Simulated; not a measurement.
# AlH₃Cl (doublet): PBE0, B3LYP, r2SCANh over a scan of the distance Al1–H4 along a hydrogen transfer, cc-pVDZ, part 2 of 3

Gaussian basis; cc-pVDZ, all electrons in the functionals.

## 10. PBE0, 2.413 Å

Contents of in.yaml:

```yaml
crystal:
  periodic: [false, false, false]
  atoms:
    - {symbol: Al, position_ang: [-2.050821, 0.000000, 0.000000]}
    - {symbol: H, position_ang: [-2.843744, 1.373384, 0.000000]}
    - {symbol: H, position_ang: [-2.843744, -1.373384, 0.000000]}
    - {symbol: H, position_ang: [0.362179, 0.000000, 0.000000]}
    - {symbol: Cl, position_ang: [1.712179, 0.000000, 0.000000]}
basis:
  gaussian: {orbitals: cc-pVDZ}
magnetization: {spin_polarized: true, initial_magnetization: 1}
hamiltonian: {xc: {name: PBE0}}
output: {orbitals: {seedname: orbitals}}
```

Started as:

```console
$ dft run in.yaml --threads 1 --pin off --events-out ev --progress --plain --max-ram 2393MiB
```

The log of the run, cut to the lines that bear on the results:

```text
Functional definition: PBE0
  name "PBE0"
  cite "Adamo & Barone, J. Chem. Phys. 110, 6158 (1999) doi:10.1063/1.478522"
  cite "Perdew, Burke & Ernzerhof, Phys. Rev. Lett. 77, 3865 (1996) doi:10.1103/PhysRevLett.77.3865"
  parent pbe
[...]
506 factors; integrals over basis functions are off by at most 1.0e-3 eV
[...]
mean field -19159.37254529 eV, -704.0939543502 hartree, gradient 4.4e-5 eV, S^2 0.751841; 0 other end points of the search recorded, 0 dependent functions left out
reference -19159.37257617 eV, -704.0939554849 hartree; 17, 16 occupied and 34, 35 virtual orbitals, 506 factors
Total energy: -19159.37257617 eV, -704.0939554849 hartree
```

Wall time 2.8 s (1 thread of Arm Neoverse N1, shared host).

From the report: ⟨S²⟩ of the determinant 0.752 (pure doublet: 0.75).

From 1.586 Å: -61.7 kJ/mol.

Orbitals, density, ELF and potential are computed afterwards from the orbital file.

Frontier orbitals at PBE0/cc-pVDZ (alpha spin), with the share of their density that lies nearest to each atom:

```csv
orbital,energy (eV),lies on
HOMO,-6.28,"Al1 43 %; H4 22 %; H2, H3 about 12 % each"
LUMO,-2.52,"Al1 62 %; H2, H3 about 15 % each; H4 7 %"
```

ELF in a plane through or near 5 of the atoms.

Values, 10 rows by 14 columns:
```
0.00 0.00 0.00 0.00 0.00 0.00 0.00 0.00 0.00 0.00 0.00 0.00 0.00 0.00
0.00 0.00 0.00 0.01 0.18 0.25 0.03 0.00 0.00 0.00 0.00 0.00 0.00 0.00
0.00 0.00 0.00 0.55 0.99 0.99 0.54 0.02 0.01 0.00 0.04 0.03 0.00 0.00
0.00 0.00 0.01 0.94 1.00 1.00 0.81 0.31 0.04 0.12 0.69 0.63 0.12 0.00
0.00 0.00 0.01 0.36 0.91 0.24 0.15 0.85 0.36 0.75 0.56 0.87 0.32 0.01
0.00 0.00 0.00 0.08 0.34 0.53 0.77 0.86 0.56 0.93 0.70 0.59 0.34 0.02
0.00 0.00 0.01 0.84 1.00 0.99 0.56 0.67 0.11 0.34 0.86 0.84 0.24 0.01
0.00 0.00 0.01 0.89 1.00 1.00 0.77 0.09 0.02 0.03 0.33 0.28 0.02 0.00
0.00 0.00 0.00 0.20 0.90 0.92 0.26 0.01 0.00 0.00 0.00 0.00 0.00 0.00
0.00 0.00 0.00 0.00 0.00 0.00 0.00 0.00 0.00 0.00 0.00 0.00 0.00 0.00
```
The map spans 10.9 Å across and 7.9 Å up, centred on the molecule. Atoms in the plane (x, y in Å): Al1 (-0.9, 0.0), H2 (-1.7, 1.4), H3 (-1.7, -1.4), H4 (1.5, 0.0), Cl5 (2.8, 0.0).

On the surface of density 0.002 e/bohr³ the electrostatic potential runs from -0.80 V near Cl5 to 3.52 V near Al1.

The spin density lies nearest to Al1 45 %; H4 23 %; Cl5 11 %; H2, H3 about 10 % each.

## 11. B3LYP, 1.475 Å

Contents of in.yaml:

```yaml
crystal:
  periodic: [false, false, false]
  atoms:
    - {symbol: Al, position_ang: [-2.036377, 0.000000, 0.000000]}
    - {symbol: H, position_ang: [-2.829301, 1.373384, 0.000000]}
    - {symbol: H, position_ang: [-2.829301, -1.373384, 0.000000]}
    - {symbol: H, position_ang: [-0.561377, 0.000000, 0.000000]}
    - {symbol: Cl, position_ang: [1.726623, 0.000000, 0.000000]}
basis:
  gaussian: {orbitals: cc-pVDZ}
magnetization: {spin_polarized: true, initial_magnetization: 1}
hamiltonian: {xc: {name: B3LYP}}
```

Launched as before.

The log of the run, cut to the lines that bear on the results:

```text
Functional definition: B3LYP
  name "B3LYP"
  cite "Stephens, Devlin, Chabalowski & Frisch, J. Phys. Chem. 98, 11623 (1994) doi:10.1021/j100096a001"
  cite "Becke, Phys. Rev. A 38, 3098 (1988) doi:10.1103/PhysRevA.38.3098"
  cite "Lee, Yang & Parr, Phys. Rev. B 37, 785 (1988) doi:10.1103/PhysRevB.37.785"
  cite "Vosko, Wilk & Nusair, Can. J. Phys. 58, 1200 (1980) doi:10.1139/p80-159"
[...]
502 factors; integrals over basis functions are off by at most 1.1e-3 eV
[...]
mean field -19167.20482071 eV, -704.3817851631 hartree, gradient 5.0e-6 eV, S^2 0.752397; 2 other end points of the search recorded, 0 dependent functions left out
reference -19167.20506662 eV, -704.3817941999 hartree; 17, 16 occupied and 34, 35 virtual orbitals, 502 factors
Total energy: -19167.20506662 eV, -704.3817941999 hartree
```

Run time: 3.8 s. Hardware: 1 thread of Arm Neoverse N1, shared host.

From the report: ⟨S²⟩ of the determinant 0.752 (pure doublet: 0.75).

## 12. B3LYP, 1.586 Å

Contents of in.yaml:

```yaml
crystal:
  periodic: [false, false, false]
  atoms:
    - {symbol: Al, position_ang: [-2.038084, 0.000000, 0.000000]}
    - {symbol: H, position_ang: [-2.831008, 1.373384, 0.000000]}
    - {symbol: H, position_ang: [-2.831008, -1.373384, 0.000000]}
    - {symbol: H, position_ang: [-0.452237, 0.000000, 0.000000]}
    - {symbol: Cl, position_ang: [1.724916, 0.000000, 0.000000]}
basis:
  gaussian: {orbitals: cc-pVDZ}
magnetization: {spin_polarized: true, initial_magnetization: 1}
hamiltonian: {xc: {name: B3LYP}}
```

Launched as before.

The log of the run, cut to the lines that bear on the results:

```text
Functional definition: B3LYP
  name "B3LYP"
  cite "Stephens, Devlin, Chabalowski & Frisch, J. Phys. Chem. 98, 11623 (1994) doi:10.1021/j100096a001"
  cite "Becke, Phys. Rev. A 38, 3098 (1988) doi:10.1103/PhysRevA.38.3098"
  cite "Lee, Yang & Parr, Phys. Rev. B 37, 785 (1988) doi:10.1103/PhysRevB.37.785"
  cite "Vosko, Wilk & Nusair, Can. J. Phys. 58, 1200 (1980) doi:10.1139/p80-159"
[...]
502 factors; integrals over basis functions are off by at most 1.2e-3 eV
[...]
mean field -19167.38764552 eV, -704.3885038509 hartree, gradient 2.4e-5 eV, S^2 0.752651; 2 other end points of the search recorded, 0 dependent functions left out
reference -19167.38789071 eV, -704.3885128613 hartree; 17, 16 occupied and 34, 35 virtual orbitals, 502 factors
Total energy: -19167.38789071 eV, -704.3885128613 hartree
```

It took 3.4 s on 1 thread of Arm Neoverse N1, shared host.

From the report: ⟨S²⟩ of the determinant 0.753 (pure doublet: 0.75).

## 13. B3LYP, 1.704 Å

Contents of in.yaml:

```yaml
crystal:
  periodic: [false, false, false]
  atoms:
    - {symbol: Al, position_ang: [-2.039903, 0.000000, 0.000000]}
    - {symbol: H, position_ang: [-2.832827, 1.373384, 0.000000]}
    - {symbol: H, position_ang: [-2.832827, -1.373384, 0.000000]}
    - {symbol: H, position_ang: [-0.335903, 0.000000, 0.000000]}
    - {symbol: Cl, position_ang: [1.723097, 0.000000, 0.000000]}
basis:
  gaussian: {orbitals: cc-pVDZ}
magnetization: {spin_polarized: true, initial_magnetization: 1}
hamiltonian: {xc: {name: B3LYP}}
```

Launched as before.

The log of the run, cut to the lines that bear on the results:

```text
Functional definition: B3LYP
  name "B3LYP"
  cite "Stephens, Devlin, Chabalowski & Frisch, J. Phys. Chem. 98, 11623 (1994) doi:10.1021/j100096a001"
  cite "Becke, Phys. Rev. A 38, 3098 (1988) doi:10.1103/PhysRevA.38.3098"
  cite "Lee, Yang & Parr, Phys. Rev. B 37, 785 (1988) doi:10.1103/PhysRevB.37.785"
  cite "Vosko, Wilk & Nusair, Can. J. Phys. 58, 1200 (1980) doi:10.1139/p80-159"
[...]
502 factors; integrals over basis functions are off by at most 1.8e-3 eV
[...]
mean field -19167.43738635 eV, -704.3903317927 hartree, gradient 2.9e-5 eV, S^2 0.753148; 2 other end points of the search recorded, 0 dependent functions left out
reference -19167.43763078 eV, -704.3903407753 hartree; 17, 16 occupied and 34, 35 virtual orbitals, 502 factors
Total energy: -19167.43763078 eV, -704.3903407753 hartree
```

Wall time 3.4 s (1 thread of Arm Neoverse N1, shared host).

From the report: ⟨S²⟩ of the determinant 0.753 (pure doublet: 0.75).

From 1.586 Å: -4.8 kJ/mol.

## 14. B3LYP, 1.822 Å

Contents of in.yaml:

```yaml
crystal:
  periodic: [false, false, false]
  atoms:
    - {symbol: Al, position_ang: [-2.041720, 0.000000, 0.000000]}
    - {symbol: H, position_ang: [-2.834644, 1.373384, 0.000000]}
    - {symbol: H, position_ang: [-2.834644, -1.373384, 0.000000]}
    - {symbol: H, position_ang: [-0.219720, 0.000000, 0.000000]}
    - {symbol: Cl, position_ang: [1.721280, 0.000000, 0.000000]}
basis:
  gaussian: {orbitals: cc-pVDZ}
magnetization: {spin_polarized: true, initial_magnetization: 1}
hamiltonian: {xc: {name: B3LYP}}
```

The command is unchanged.

The log of the run, cut to the lines that bear on the results:

```text
Functional definition: B3LYP
  name "B3LYP"
  cite "Stephens, Devlin, Chabalowski & Frisch, J. Phys. Chem. 98, 11623 (1994) doi:10.1021/j100096a001"
  cite "Becke, Phys. Rev. A 38, 3098 (1988) doi:10.1103/PhysRevA.38.3098"
  cite "Lee, Yang & Parr, Phys. Rev. B 37, 785 (1988) doi:10.1103/PhysRevB.37.785"
  cite "Vosko, Wilk & Nusair, Can. J. Phys. 58, 1200 (1980) doi:10.1139/p80-159"
[...]
504 factors; integrals over basis functions are off by at most 2.3e-3 eV
[...]
mean field -19167.41894984 eV, -704.3896542634 hartree, gradient 3.2e-5 eV, S^2 0.754004; 3 other end points of the search recorded, 0 dependent functions left out
reference -19167.41919368 eV, -704.3896632243 hartree; 17, 16 occupied and 34, 35 virtual orbitals, 504 factors
Total energy: -19167.41919368 eV, -704.3896632243 hartree
```

It took 3.4 s on 1 thread of Arm Neoverse N1, shared host.

From the report: ⟨S²⟩ of the determinant 0.754 (pure doublet: 0.75).

From 1.586 Å: -3.0 kJ/mol.

## 15. B3LYP, 1.940 Å

Contents of in.yaml:

```yaml
crystal:
  periodic: [false, false, false]
  atoms:
    - {symbol: Al, position_ang: [-2.043537, 0.000000, 0.000000]}
    - {symbol: H, position_ang: [-2.836461, 1.373384, 0.000000]}
    - {symbol: H, position_ang: [-2.836461, -1.373384, 0.000000]}
    - {symbol: H, position_ang: [-0.103537, 0.000000, 0.000000]}
    - {symbol: Cl, position_ang: [1.719463, 0.000000, 0.000000]}
basis:
  gaussian: {orbitals: cc-pVDZ}
magnetization: {spin_polarized: true, initial_magnetization: 1}
hamiltonian: {xc: {name: B3LYP}}
```

The command is unchanged.

The log of the run, cut to the lines that bear on the results:

```text
Functional definition: B3LYP
  name "B3LYP"
  cite "Stephens, Devlin, Chabalowski & Frisch, J. Phys. Chem. 98, 11623 (1994) doi:10.1021/j100096a001"
  cite "Becke, Phys. Rev. A 38, 3098 (1988) doi:10.1103/PhysRevA.38.3098"
  cite "Lee, Yang & Parr, Phys. Rev. B 37, 785 (1988) doi:10.1103/PhysRevB.37.785"
  cite "Vosko, Wilk & Nusair, Can. J. Phys. 58, 1200 (1980) doi:10.1139/p80-159"
[...]
504 factors; integrals over basis functions are off by at most 2.2e-3 eV
[...]
mean field -19167.40180883 eV, -704.3890243430 hartree, gradient 7.3e-5 eV, S^2 0.754941; 1 other end points of the search recorded, 0 dependent functions left out
reference -19167.40205253 eV, -704.3890332989 hartree; 17, 16 occupied and 34, 35 virtual orbitals, 504 factors
Total energy: -19167.40205253 eV, -704.3890332989 hartree
```

Wall time 3.1 s (1 thread of Arm Neoverse N1, shared host).

From the report: ⟨S²⟩ of the determinant 0.755 (pure doublet: 0.75).

From 1.586 Å: -1.4 kJ/mol.

## 16. B3LYP, 2.059 Å

Contents of in.yaml:

```yaml
crystal:
  periodic: [false, false, false]
  atoms:
    - {symbol: Al, position_ang: [-2.045370, 0.000000, 0.000000]}
    - {symbol: H, position_ang: [-2.838293, 1.373384, 0.000000]}
    - {symbol: H, position_ang: [-2.838293, -1.373384, 0.000000]}
    - {symbol: H, position_ang: [0.013630, 0.000000, 0.000000]}
    - {symbol: Cl, position_ang: [1.717630, 0.000000, 0.000000]}
basis:
  gaussian: {orbitals: cc-pVDZ}
magnetization: {spin_polarized: true, initial_magnetization: 1}
hamiltonian: {xc: {name: B3LYP}}
```

The command is unchanged.

The log of the run, cut to the lines that bear on the results:

```text
Functional definition: B3LYP
  name "B3LYP"
  cite "Stephens, Devlin, Chabalowski & Frisch, J. Phys. Chem. 98, 11623 (1994) doi:10.1021/j100096a001"
  cite "Becke, Phys. Rev. A 38, 3098 (1988) doi:10.1103/PhysRevA.38.3098"
  cite "Lee, Yang & Parr, Phys. Rev. B 37, 785 (1988) doi:10.1103/PhysRevB.37.785"
  cite "Vosko, Wilk & Nusair, Can. J. Phys. 58, 1200 (1980) doi:10.1139/p80-159"
[...]
506 factors; integrals over basis functions are off by at most 1.6e-3 eV
[...]
mean field -19167.44314142 eV, -704.3905432876 hartree, gradient 2.5e-5 eV, S^2 0.754923; 0 other end points of the search recorded, 0 dependent functions left out
reference -19167.44338567 eV, -704.3905522638 hartree; 17, 16 occupied and 34, 35 virtual orbitals, 506 factors
Total energy: -19167.44338567 eV, -704.3905522638 hartree
```

Wall time 3 s (1 thread of Arm Neoverse N1, shared host).

From the report: ⟨S²⟩ of the determinant 0.755 (pure doublet: 0.75).

From 1.586 Å: -5.4 kJ/mol.

## 17. B3LYP, 2.177 Å

Contents of in.yaml:

```yaml
crystal:
  periodic: [false, false, false]
  atoms:
    - {symbol: Al, position_ang: [-2.047187, 0.000000, 0.000000]}
    - {symbol: H, position_ang: [-2.840110, 1.373384, 0.000000]}
    - {symbol: H, position_ang: [-2.840110, -1.373384, 0.000000]}
    - {symbol: H, position_ang: [0.129813, 0.000000, 0.000000]}
    - {symbol: Cl, position_ang: [1.715813, 0.000000, 0.000000]}
basis:
  gaussian: {orbitals: cc-pVDZ}
magnetization: {spin_polarized: true, initial_magnetization: 1}
hamiltonian: {xc: {name: B3LYP}}
```

Same command.

The log of the run, cut to the lines that bear on the results:

```text
Functional definition: B3LYP
  name "B3LYP"
  cite "Stephens, Devlin, Chabalowski & Frisch, J. Phys. Chem. 98, 11623 (1994) doi:10.1021/j100096a001"
  cite "Becke, Phys. Rev. A 38, 3098 (1988) doi:10.1103/PhysRevA.38.3098"
  cite "Lee, Yang & Parr, Phys. Rev. B 37, 785 (1988) doi:10.1103/PhysRevB.37.785"
  cite "Vosko, Wilk & Nusair, Can. J. Phys. 58, 1200 (1980) doi:10.1139/p80-159"
[...]
506 factors; integrals over basis functions are off by at most 1.1e-3 eV
[...]
mean field -19167.56607447 eV, -704.3950609939 hartree, gradient 1.6e-5 eV, S^2 0.753667; 0 other end points of the search recorded, 0 dependent functions left out
reference -19167.56631985 eV, -704.3950700113 hartree; 17, 16 occupied and 34, 35 virtual orbitals, 506 factors
Total energy: -19167.56631985 eV, -704.3950700113 hartree
```

Run time: 2.9 s. Hardware: 1 thread of Arm Neoverse N1, shared host.

From the report: ⟨S²⟩ of the determinant 0.754 (pure doublet: 0.75).

From 1.586 Å: -17.2 kJ/mol.

## 18. B3LYP, 2.295 Å

Contents of in.yaml:

```yaml
crystal:
  periodic: [false, false, false]
  atoms:
    - {symbol: Al, position_ang: [-2.049004, 0.000000, 0.000000]}
    - {symbol: H, position_ang: [-2.841927, 1.373384, 0.000000]}
    - {symbol: H, position_ang: [-2.841927, -1.373384, 0.000000]}
    - {symbol: H, position_ang: [0.245996, 0.000000, 0.000000]}
    - {symbol: Cl, position_ang: [1.713996, 0.000000, 0.000000]}
basis:
  gaussian: {orbitals: cc-pVDZ}
magnetization: {spin_polarized: true, initial_magnetization: 1}
hamiltonian: {xc: {name: B3LYP}}
```

The command is unchanged.

The log of the run, cut to the lines that bear on the results:

```text
Functional definition: B3LYP
  name "B3LYP"
  cite "Stephens, Devlin, Chabalowski & Frisch, J. Phys. Chem. 98, 11623 (1994) doi:10.1021/j100096a001"
  cite "Becke, Phys. Rev. A 38, 3098 (1988) doi:10.1103/PhysRevA.38.3098"
  cite "Lee, Yang & Parr, Phys. Rev. B 37, 785 (1988) doi:10.1103/PhysRevB.37.785"
  cite "Vosko, Wilk & Nusair, Can. J. Phys. 58, 1200 (1980) doi:10.1139/p80-159"
[...]
504 factors; integrals over basis functions are off by at most 1.3e-3 eV
[...]
mean field -19167.73588475 eV, -704.4013014067 hartree, gradient 6.5e-5 eV, S^2 0.752420; 0 other end points of the search recorded, 0 dependent functions left out
reference -19167.73613153 eV, -704.4013104756 hartree; 17, 16 occupied and 34, 35 virtual orbitals, 504 factors
Total energy: -19167.73613153 eV, -704.4013104756 hartree
```

Run time: 2.9 s. Hardware: 1 thread of Arm Neoverse N1, shared host.

From the report: ⟨S²⟩ of the determinant 0.752 (pure doublet: 0.75).

From 1.586 Å: -33.6 kJ/mol.

## 19. B3LYP, 2.413 Å

Contents of in.yaml:

```yaml
crystal:
  periodic: [false, false, false]
  atoms:
    - {symbol: Al, position_ang: [-2.050821, 0.000000, 0.000000]}
    - {symbol: H, position_ang: [-2.843744, 1.373384, 0.000000]}
    - {symbol: H, position_ang: [-2.843744, -1.373384, 0.000000]}
    - {symbol: H, position_ang: [0.362179, 0.000000, 0.000000]}
    - {symbol: Cl, position_ang: [1.712179, 0.000000, 0.000000]}
basis:
  gaussian: {orbitals: cc-pVDZ}
magnetization: {spin_polarized: true, initial_magnetization: 1}
hamiltonian: {xc: {name: B3LYP}}
```

The command is unchanged.

The log of the run, cut to the lines that bear on the results:

```text
Functional definition: B3LYP
  name "B3LYP"
  cite "Stephens, Devlin, Chabalowski & Frisch, J. Phys. Chem. 98, 11623 (1994) doi:10.1021/j100096a001"
  cite "Becke, Phys. Rev. A 38, 3098 (1988) doi:10.1103/PhysRevA.38.3098"
  cite "Lee, Yang & Parr, Phys. Rev. B 37, 785 (1988) doi:10.1103/PhysRevB.37.785"
  cite "Vosko, Wilk & Nusair, Can. J. Phys. 58, 1200 (1980) doi:10.1139/p80-159"
[...]
506 factors; integrals over basis functions are off by at most 1.0e-3 eV
[...]
mean field -19167.84819976 eV, -704.4054289072 hartree, gradient 4.3e-5 eV, S^2 0.751808; 0 other end points of the search recorded, 0 dependent functions left out
reference -19167.84844799 eV, -704.4054380292 hartree; 17, 16 occupied and 34, 35 virtual orbitals, 506 factors
Total energy: -19167.84844799 eV, -704.4054380292 hartree
```

It took 2.9 s on 1 thread of Arm Neoverse N1, shared host.

From the report: ⟨S²⟩ of the determinant 0.752 (pure doublet: 0.75).

From 1.586 Å: -44.4 kJ/mol.

## 20. r2SCANh, 1.475 Å

Contents of in.yaml:

```yaml
crystal:
  periodic: [false, false, false]
  atoms:
    - {symbol: Al, position_ang: [-2.036377, 0.000000, 0.000000]}
    - {symbol: H, position_ang: [-2.829301, 1.373384, 0.000000]}
    - {symbol: H, position_ang: [-2.829301, -1.373384, 0.000000]}
    - {symbol: H, position_ang: [-0.561377, 0.000000, 0.000000]}
    - {symbol: Cl, position_ang: [1.726623, 0.000000, 0.000000]}
basis:
  gaussian: {orbitals: cc-pVDZ}
magnetization: {spin_polarized: true, initial_magnetization: 1}
hamiltonian: {xc: {name: r2SCANh}}
```

Same command.

The log of the run, cut to the lines that bear on the results:

```text
Functional definition: r2SCANh
  name "r2SCANh"
  cite "Bursch, Neugebauer, Ehlert & Grimme, J. Chem. Phys. 156, 134105 (2022) doi:10.1063/5.0086040"
  cite "Furness, Kaplan, Ning, Perdew & Sun, J. Phys. Chem. Lett. 11, 8208 (2020) doi:10.1021/acs.jpclett.0c02405"
  cite "Furness, Kaplan, Ning, Perdew & Sun, J. Phys. Chem. Lett. 11, 9248 (2020) doi:10.1021/acs.jpclett.0c03077"
  parent r2scan
[...]
502 factors; integrals over basis functions are off by at most 1.1e-3 eV
[...]
mean field -19164.16645395 eV, -704.2701272440 hartree, gradient 2.3e-5 eV, S^2 0.753940; 2 other end points of the search recorded, 0 dependent functions left out
reference -19164.16646690 eV, -704.2701277201 hartree; 17, 16 occupied and 34, 35 virtual orbitals, 502 factors
Total energy: -19164.16646690 eV, -704.2701277201 hartree
```

Run time: 7.5 s. Hardware: 1 thread of Arm Neoverse N1, shared host.

From the report: ⟨S²⟩ of the determinant 0.754 (pure doublet: 0.75).

## 21. r2SCANh, 1.586 Å

Contents of in.yaml:

```yaml
crystal:
  periodic: [false, false, false]
  atoms:
    - {symbol: Al, position_ang: [-2.038084, 0.000000, 0.000000]}
    - {symbol: H, position_ang: [-2.831008, 1.373384, 0.000000]}
    - {symbol: H, position_ang: [-2.831008, -1.373384, 0.000000]}
    - {symbol: H, position_ang: [-0.452237, 0.000000, 0.000000]}
    - {symbol: Cl, position_ang: [1.724916, 0.000000, 0.000000]}
basis:
  gaussian: {orbitals: cc-pVDZ}
magnetization: {spin_polarized: true, initial_magnetization: 1}
hamiltonian: {xc: {name: r2SCANh}}
```

Same command.

The log of the run, cut to the lines that bear on the results:

```text
Functional definition: r2SCANh
  name "r2SCANh"
  cite "Bursch, Neugebauer, Ehlert & Grimme, J. Chem. Phys. 156, 134105 (2022) doi:10.1063/5.0086040"
  cite "Furness, Kaplan, Ning, Perdew & Sun, J. Phys. Chem. Lett. 11, 8208 (2020) doi:10.1021/acs.jpclett.0c02405"
  cite "Furness, Kaplan, Ning, Perdew & Sun, J. Phys. Chem. Lett. 11, 9248 (2020) doi:10.1021/acs.jpclett.0c03077"
  parent r2scan
[...]
502 factors; integrals over basis functions are off by at most 1.2e-3 eV
[...]
mean field -19164.35896112 eV, -704.2772017519 hartree, gradient 3.1e-5 eV, S^2 0.754395; 2 other end points of the search recorded, 0 dependent functions left out
reference -19164.35897408 eV, -704.2772022283 hartree; 17, 16 occupied and 34, 35 virtual orbitals, 502 factors
Total energy: -19164.35897408 eV, -704.2772022283 hartree
```

Wall time 7 s (1 thread of Arm Neoverse N1, shared host).

From the report: ⟨S²⟩ of the determinant 0.754 (pure doublet: 0.75).

## 22. r2SCANh, 1.704 Å

Contents of in.yaml:

```yaml
crystal:
  periodic: [false, false, false]
  atoms:
    - {symbol: Al, position_ang: [-2.039903, 0.000000, 0.000000]}
    - {symbol: H, position_ang: [-2.832827, 1.373384, 0.000000]}
    - {symbol: H, position_ang: [-2.832827, -1.373384, 0.000000]}
    - {symbol: H, position_ang: [-0.335903, 0.000000, 0.000000]}
    - {symbol: Cl, position_ang: [1.723097, 0.000000, 0.000000]}
basis:
  gaussian: {orbitals: cc-pVDZ}
magnetization: {spin_polarized: true, initial_magnetization: 1}
hamiltonian: {xc: {name: r2SCANh}}
```

The command is unchanged.

The log of the run, cut to the lines that bear on the results:

```text
Functional definition: r2SCANh
  name "r2SCANh"
  cite "Bursch, Neugebauer, Ehlert & Grimme, J. Chem. Phys. 156, 134105 (2022) doi:10.1063/5.0086040"
  cite "Furness, Kaplan, Ning, Perdew & Sun, J. Phys. Chem. Lett. 11, 8208 (2020) doi:10.1021/acs.jpclett.0c02405"
  cite "Furness, Kaplan, Ning, Perdew & Sun, J. Phys. Chem. Lett. 11, 9248 (2020) doi:10.1021/acs.jpclett.0c03077"
  parent r2scan
[...]
502 factors; integrals over basis functions are off by at most 1.8e-3 eV
[...]
mean field -19164.42327653 eV, -704.2795652997 hartree, gradient 3.8e-5 eV, S^2 0.755249; 1 other end points of the search recorded, 0 dependent functions left out
reference -19164.42328951 eV, -704.2795657768 hartree; 17, 16 occupied and 34, 35 virtual orbitals, 502 factors
Total energy: -19164.42328951 eV, -704.2795657768 hartree
```

It took 6.5 s on 1 thread of Arm Neoverse N1, shared host.

From the report: ⟨S²⟩ of the determinant 0.755 (pure doublet: 0.75).

From 1.586 Å: -6.2 kJ/mol.

(Part 2 of 3 ends here.)
